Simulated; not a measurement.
# CHAlP (doublet): one geometry, many settings

What do other methods and options give for CHAlP (doublet) at this geometry, and how long do they take?

Computed with an electronic-structure code, Gaussian basis. Level: the settings change from run to run.

26 further runs of the same task are left out: 13 that didn't finish, 13 set aside as unsound or not needed.

## Step 1: The system

The geometry is a PBE0/def2-TZVP stationary point (not a proven minimum) of the parent state, kept for this charge and spin.

4 atoms, charge 0, spin multiplicity 2.

Atoms are counted from 1 here; the program's logs count them from 0.

Bond lengths: C1–Al2 1.897 Å, Al2–P3 2.151 Å, P3–H4 1.441 Å. Angles: C1–Al2–P3 179.8°, Al2–P3–H4 79.7°.

## Step 2: HF/cc-pVDZ

in.yaml

```yaml
crystal:
  periodic: [false, false, false]
  atoms:
    - {symbol: C, position_ang: [0.000000, 0.039970, 2.541179]}
    - {symbol: Al, position_ang: [0.000000, -0.007874, 0.644798]}
    - {symbol: P, position_ang: [0.000000, -0.053217, -1.505512]}
    - {symbol: H, position_ang: [0.000000, 1.369829, -1.277445]}
basis:
  gaussian: {orbitals: cc-pVDZ}
magnetization: {spin_polarized: false, initial_magnetization: 1}
hamiltonian: {xc: hf}
output: {forces: true, orbitals: {seedname: orbitals}}
```

Run with:

```bash
$ dft run in.yaml --threads 1 --pin off --events-out ev --progress --plain --max-ram 2393MiB
```

Log:

```text
Functional definition: HF
  name "HF"
  cite "Fock, Z. Phys. 61, 126 (1930) doi:10.1007/BF01340294"
  parent pbe
  exchange = exact_x
  correlation = 0
552 factors; integrals over basis functions are off by at most 1.2e-3 eV
mean field evaluation 1: about -16893.0859 eV, gradient 1.8e1 eV
mean field evaluation 2: about -16893.0897 eV, gradient 1.8e1 eV
mean field evaluation 4: about -16894.7080 eV, gradient 8.7e0 eV
mean field evaluation 8: about -16895.2344 eV, gradient 1.7e-1 eV
mean field evaluation 16: about -16895.1243 eV, gradient 1.1e0 eV
mean field evaluation 32: about -16894.6328 eV, gradient 4.5e0 eV
mean field evaluation 64: about -16892.1108 eV, gradient 2.3e1 eV
mean field evaluation 96: about -16875.1657 eV, gradient 4.6e1 eV
mean field evaluation 128: about -16895.0219 eV, gradient 1.8e-1 eV
mean field evaluation 160: about -16890.9386 eV, gradient 1.9e1 eV
mean field evaluation 192: about -16883.5313 eV, gradient 1.3e1 eV
mean field -16895.23457999 eV, -620.8884188135 hartree, gradient 1.1e-5 eV, S^2 0.750000; 3 other end points of the search recorded, 0 dependent functions left out
the calculation of the forces begins
reference -16895.23457999 eV, -620.8884188135 hartree; 18, 17 occupied and 37, 38 virtual orbitals, 552 factors
Total energy: -16895.23457999 eV, -620.8884188135 hartree
Atom 0 at     0.000000     0.039970     2.541179 Å, force    -0.000000     0.087397     2.322316 eV/Å
Atom 1 at     0.000000    -0.007874     0.644798 Å, force    -0.000000    -0.227640    -2.347225 eV/Å
Atom 2 at     0.000000    -0.053217    -1.505512 Å, force     0.000000     0.078197     0.187698 eV/Å
Atom 3 at     0.000000     1.369829    -1.277445 Å, force     0.000000     0.062046    -0.162789 eV/Å
Dipole moment:    -0.000000     0.072922     0.377667 e Å
```

Run time: 2.1 s. Hardware: 1 thread of Arm Neoverse V1, shared host.

## Step 3: CASSCF(1,10)/6-31G

in.yaml, as its differences from that of step 2:

```diff
@@ -8,5 +8,4 @@
 basis:
-  gaussian: {orbitals: cc-pVDZ}
+  gaussian: {orbitals: 6-31G, fitting: {mean_field: def2-universal-jkfit}}
 magnetization: {spin_polarized: false, initial_magnetization: 1}
-hamiltonian: {xc: hf}
-output: {forces: true, orbitals: {seedname: orbitals}}
+correlation: {active_space: {window: {electrons: 1, orbitals: 10}, states: [{multiplicity: 2, weights: [0.5, 1, 1, 1]}], root: 2}}
```

Launched as before.

Log:

```text
Functional definition: HF
  name "HF"
  cite "Fock, Z. Phys. 61, 126 (1930) doi:10.1007/BF01340294"
  parent pbe
  exchange = exact_x
  correlation = 0
349 factors; integrals over basis functions are off by at most 8.9e-2 eV
mean field evaluation 1: about -16890.1377 eV, gradient 1.9e1 eV
mean field evaluation 2: about -16882.2824 eV, gradient 4.1e1 eV
mean field evaluation 4: about -16892.3311 eV, gradient 4.1e0 eV
mean field evaluation 8: about -16892.4523 eV, gradient 1.1e-6 eV
mean field evaluation 16: about -16886.4893 eV, gradient 2.8e1 eV
mean field evaluation 32: about -16892.4523 eV, gradient 1.9e-6 eV
mean field evaluation 64: about -16891.9199 eV, gradient 2.7e0 eV
mean field evaluation 96: about -16891.9709 eV, gradient 4.1e0 eV
mean field -16892.45234226 eV, -620.7861734624 hartree, gradient 1.1e-6 eV, S^2 0.750000; 14 other end points of the search recorded, 0 dependent functions left out
reference -16892.45234226 eV, -620.7861734624 hartree; 18, 17 occupied and 19, 20 virtual orbitals, 349 factors
state -16891.77559902 eV, -620.7613036071 hartree
state -16891.68118613 eV, -620.7578339975 hartree
state -16887.27738022 eV, -620.5959971152 hartree
state -16886.05376038 eV, -620.5510299155 hartree
Total energy: -16887.27738022 eV, -620.5959971152 hartree
```

Run time: 3.7 s. Hardware: 1 thread of Arm Neoverse V1, shared host.

From the report: 10 determinants; active occupations (of the averaged states) 0.29, 0.29, 0.29, 0.14, 0.00, 0.00, 0.00, 0.00, 0.00, 0.00.

## Step 4: NEVPT4(SD)(5,5)/6-31G

in.yaml

```yaml
crystal:
  periodic: [false, false, false]
  atoms:
    - {symbol: C, position_ang: [0.000000, 0.039970, 2.541179]}
    - {symbol: Al, position_ang: [0.000000, -0.007874, 0.644798]}
    - {symbol: P, position_ang: [0.000000, -0.053217, -1.505512]}
    - {symbol: H, position_ang: [0.000000, 1.369829, -1.277445]}
basis:
  gaussian: {orbitals: 6-31G}
magnetization: {spin_polarized: false, initial_magnetization: 1}
correlation: {method: fic_nevpt4_sd, electrons: outside_noble_gas, active_space: {window: {electrons: 5, orbitals: 5}}}
scf: {lower_state_search: full}
```

Launched as before.

Log:

```text
Functional definition: HF
  name "HF"
  cite "Fock, Z. Phys. 61, 126 (1930) doi:10.1007/BF01340294"
  parent pbe
  exchange = exact_x
  correlation = 0
437 factors; integrals over basis functions are off by at most 2.5e-4 eV
mean field evaluation 1: about -16890.1330 eV, gradient 1.9e1 eV
mean field evaluation 2: about -16890.1370 eV, gradient 1.9e1 eV
mean field evaluation 4: about -16891.9631 eV, gradient 8.3e0 eV
mean field evaluation 8: about -16892.4515 eV, gradient 2.6e-1 eV
mean field evaluation 16: about -16887.9802 eV, gradient 9.5e0 eV
mean field evaluation 32: about -16891.1366 eV, gradient 2.2e-6 eV
mean field evaluation 64: about -16892.4528 eV, gradient 3.7e-2 eV
mean field evaluation 96: about -16885.6871 eV, gradient 8.4e0 eV
mean field evaluation 128: about -16891.4732 eV, gradient 1.3e-1 eV
mean field evaluation 160: about -16848.2226 eV, gradient 7.0e1 eV
mean field evaluation 192: about -16889.3830 eV, gradient 1.0e1 eV
mean field evaluation 224: about -16884.4992 eV, gradient 4.3e0 eV
mean field -16892.45282356 eV, -620.7861911500 hartree, gradient 2.1e-6 eV, S^2 0.750000; 20 other end points of the search recorded, 0 dependent functions left out
reference -16892.45282356 eV, -620.7861911500 hartree; 18, 17 occupied and 19, 20 virtual orbitals, 437 factors
state -16893.62967767 eV, -620.8294397411 hartree
state -16893.62967767 eV, -620.8294397411 hartree; corrected -16897.38060648 eV, -620.9672838321 hartree
Total energy: -16897.38060648 eV, -620.9672838321 hartree
```

Wall time 4.5 s (1 thread of Arm Neoverse V1, shared host).

From the report: 52 determinants; active occupations 1.96, 1.88, 1.00, 0.12, 0.04.

## Step 5: CCSD(T)/STO-3G

in.yaml

```yaml
crystal:
  periodic: [false, false, false]
  atoms:
    - {symbol: C, position_ang: [0.000000, 0.039970, 2.541179]}
    - {symbol: Al, position_ang: [0.000000, -0.007874, 0.644798]}
    - {symbol: P, position_ang: [0.000000, -0.053217, -1.505512]}
    - {symbol: H, position_ang: [0.000000, 1.369829, -1.277445]}
basis:
  gaussian: {orbitals: STO-3G}
magnetization: {spin_polarized: false, initial_magnetization: 1}
hamiltonian: {xc: {name: r2SCAN}}
correlation: {method: ccsd_t, electrons: valence}
accuracy: high
output: {forces: true}
```

Launched as before.

Log:

```text
Functional definition: r2SCAN
  name "r2SCAN"
  cite "Furness, Kaplan, Ning, Perdew & Sun, J. Phys. Chem. Lett. 11, 8208 (2020) doi:10.1021/acs.jpclett.0c02405"
  cite "Furness, Kaplan, Ning, Perdew & Sun, J. Phys. Chem. Lett. 11, 9248 (2020) doi:10.1021/acs.jpclett.0c03077"
  parent r2scan
  parameter k0 = 0.174
  parameter k1 = 0.065
  parameter a1 = 4.9479
  exchange = r2scan_x(k0 = k0, k1 = k1, a1 = a1)
  correlation = r2scan_c
423 factors; integrals over basis functions are off by at most 4.7e-9 eV
mean field evaluation 1: about -16713.0466 eV, gradient 6.0e1 eV
mean field evaluation 2: about -16713.0165 eV, gradient 6.0e1 eV
mean field evaluation 4: about -16726.9980 eV, gradient 3.1e1 eV
mean field evaluation 8: about -16726.9980 eV, gradient 3.1e1 eV
mean field evaluation 16: about -16731.5150 eV, gradient 2.1e-8 eV
mean field evaluation 32: about -16728.5578 eV, gradient 1.9e1 eV
mean field evaluation 64: about -16728.5578 eV, gradient 1.9e1 eV
mean field evaluation 96: about -16719.0361 eV, gradient 2.6e1 eV
mean field -16731.51497105 eV, -614.8718341579 hartree, gradient 2.3e-8 eV, S^2 0.750000; 9 other end points of the search recorded, 0 dependent functions left out
mean field evaluation 128: about -16697.4317 eV, gradient 1.9e-1 eV
unrestricted determinant -16698.59436257 eV, -613.6620241106 hartree, S^2 1.8624
11 core orbitals not correlated: weight in the atoms' cores, before any rotation towards them, 0.999 or more for the frozen orbitals, at most 0.000 for the correlated occupied ones
reference -16695.91730149 eV, -613.5636439306 hartree; 7, 6 occupied and 6, 7 virtual orbitals, 423 factors
second order -5.09183996 eV of doubles, -0.72045526 eV of singles
cycle   1  -4.57252323 eV  change   -3.3e-1 eV  update   1.4e-1
cycle   2  -5.03130347 eV  change   -4.6e-1 eV  update   5.9e-2
cycle   3  -5.11160032 eV  change   -8.0e-2 eV  update   3.9e-2
cycle   4  -5.34825731 eV  change   -2.4e-1 eV  update   2.7e-2
cycle   5  -5.36417423 eV  change   -1.6e-2 eV  update   1.6e-2
cycle   6  -5.39507504 eV  change   -3.1e-2 eV  update   1.2e-2
cycle   7  -5.37891858 eV  change    1.6e-2 eV  update   9.7e-3
cycle   8  -5.41815236 eV  change   -3.9e-2 eV  update   7.1e-3
cycle   9  -5.41812575 eV  change    2.7e-5 eV  update   4.3e-3
cycle  10  -5.43005360 eV  change   -1.2e-2 eV  update   3.0e-3
cycle  11  -5.43593394 eV  change   -5.9e-3 eV  update   2.0e-3
cycle  12  -5.43802104 eV  change   -2.1e-3 eV  update   1.4e-3
cycle  13  -5.44142705 eV  change   -3.4e-3 eV  update   1.1e-3
cycle  14  -5.44161537 eV  change   -1.9e-4 eV  update   8.1e-4
cycle  15  -5.44371114 eV  change   -2.1e-3 eV  update   6.0e-4
cycle  16  -5.44298891 eV  change    7.2e-4 eV  update   3.9e-4
cycle  17  -5.44402767 eV  change   -1.0e-3 eV  update   2.3e-4
cycle  18  -5.44397996 eV  change    4.8e-5 eV  update   1.1e-4
cycle  19  -5.44392751 eV  change    5.2e-5 eV  update   7.0e-5
cycle  20  -5.44386229 eV  change    6.5e-5 eV  update   4.2e-5
cycle  21  -5.44390410 eV  change   -4.2e-5 eV  update   2.7e-5
cycle  22  -5.44395738 eV  change   -5.3e-5 eV  update   1.5e-5
cycle  23  -5.44398551 eV  change   -2.8e-5 eV  update   8.2e-6
cycle  24  -5.44400000 eV  change   -1.4e-5 eV  update   4.4e-6
cycle  25  -5.44400679 eV  change   -6.8e-6 eV  update   2.6e-6
cycle  26  -5.44400702 eV  change   -2.3e-7 eV  update   1.6e-6
cycle  27  -5.44400829 eV  change   -1.3e-6 eV  update   1.1e-6
cycle  28  -5.44400698 eV  change    1.3e-6 eV  update   7.4e-7
cycle  29  -5.44400790 eV  change   -9.2e-7 eV  update   4.6e-7
cycle  30  -5.44400836 eV  change   -4.6e-7 eV  update   3.0e-7
cycle  31  -5.44400837 eV  change   -1.1e-8 eV  update   1.8e-7
cycle  32  -5.44400851 eV  change   -1.4e-7 eV  update   1.2e-7
cycle  33  -5.44400830 eV  change    2.2e-7 eV  update   1.0e-7
cycle  34  -5.44400822 eV  change    8.1e-8 eV  update   1.0e-7
cycle  35  -5.44400731 eV  change    9.1e-7 eV  update   1.9e-7
cycle  36  -5.44400688 eV  change    4.3e-7 eV  update   1.3e-7
cycle  37  -5.44400668 eV  change    2.0e-7 eV  update   8.0e-8
cycle  38  -5.44400654 eV  change    1.4e-7 eV  update   5.9e-8
cycle  39  -5.44400645 eV  change    8.4e-8 eV  update   4.3e-8
cycle  40  -5.44400639 eV  change    5.7e-8 eV  update   3.2e-8
cycle  41  -5.44400631 eV  change    8.8e-8 eV  update   2.3e-8
cycle  42  -5.44400628 eV  change    2.2e-8 eV  update   1.2e-8
cycle  43  -5.44400628 eV  change    5.3e-9 eV  update   5.2e-9
cycle  44  -5.44400628 eV  change   -1.0e-9 eV  update   2.7e-9
cycle  45  -5.44400628 eV  change  -7.3e-11 eV  update   1.9e-9
cycle  46  -5.44400628 eV  change   -3.0e-9 eV  update   1.1e-9
cycle  47  -5.44400628 eV  change   -1.1e-9 eV  update  5.8e-10
perturbative correction -0.43675297 eV, -0.0160503755 hartree
WARN: the results are in doubt because among natural orbitals full CI differs from the method by -0.129 eV
the calculation of the forces begins
Total energy: -16701.79806074 eV, -613.7797578470 hartree
Atom 0 at     0.000000     0.039970     2.541179 Å, force     0.000000    -0.016872     0.144872 eV/Å
Atom 1 at     0.000000    -0.007874     0.644798 Å, force    -0.000000    -0.250225     0.612321 eV/Å
Atom 2 at     0.000000    -0.053217    -1.505512 Å, force    -0.000000     0.404558    -0.280082 eV/Å
Atom 3 at     0.000000     1.369829    -1.277445 Å, force    -0.000000    -0.137461    -0.477112 eV/Å
Dipole moment:     0.000000     0.000395    -0.325291 e Å
In doubt: among natural orbitals full CI differs from the method by -0.129 eV
```

It took 30 s on 1 thread of Arm Neoverse V1, shared host; peak memory 0.25 GiB.

From the report: correlation -5.8808 eV; T1 0.064; largest double amplitude 0.26. The orbitals are Kohn-Sham ones, so correlation energy and T1 don't compare with those on Hartree-Fock orbitals. Mind the lines of doubt at the end of the log.

(Part 1 of 2 ends here.)
